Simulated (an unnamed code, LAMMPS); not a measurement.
# Rock-salt NaI, dielectric constant ε0 (ions relaxed)

Reference value: 7.28 (measured, temperature not stated, no zero-point or thermal correction, our sources range from 6.62 to 7.28; as tabulated in Baldacchini et al. (2007), arXiv:0709.1951).

Question: What do ionic model catlow1977, ionic model joung2008, LDA, PBE, PBEsol, r²SCAN give, and how far is each from the reference?

Answer: 
| level (code) | value | cell (Å³/atom) | difference (%) |
|---|---|---|---|
| ionic model catlow1977 (shell model, LAMMPS) | 7.02 | 32.15 | -3.6 |
| ionic model joung2008 (rigid ions, set for SPC/E water, LAMMPS) | 2.75 | 33.26 | -62 |
| LDA (unnamed code) | 6.90 | 30.66 | -5.2 |
| PBE (unnamed code) | 8.33 | 34.80 | +14.4 |
| PBEsol (unnamed code) | 7.35 | 32.82 | +1.0 |
| r²SCAN (unnamed code) | 6.97 | 33.71 | -4.3 |

Once the reference is moved by up to 9.1 % (a margin picked here for doubts on the reference and the settings, and for temperature and zero-point motion) and values within 1.7 % count as equal, the nearest can be PBEsol (+1.0 %), ionic model catlow1977 (-3.6 %), r²SCAN (-4.3 %), LDA (-5.2 %) or PBE (+14.4 %). Farthest off among them: ionic model joung2008 (-62 %).

The reference isn't brought to a static lattice, while the calculations are for one, so the differences are not the levels' errors alone.  Rigid ions have no electronic screening (ε∞ = 1). Each level is taken at its own relaxed cell. Cutoffs differ between the levels. The unnamed code's density-functional and Hartree–Fock values are scalar-relativistic unless marked +SOC, with PAW data made under PBE.

Empirical potentials (ionic model catlow1977, ionic model joung2008) are fitted to chosen data: where that held the value shown, agreement is built in, and what lay outside the fit can be far off.

Differences are worked out from the printed values.

The unnamed code is a quantum-chemistry and plane-wave program.
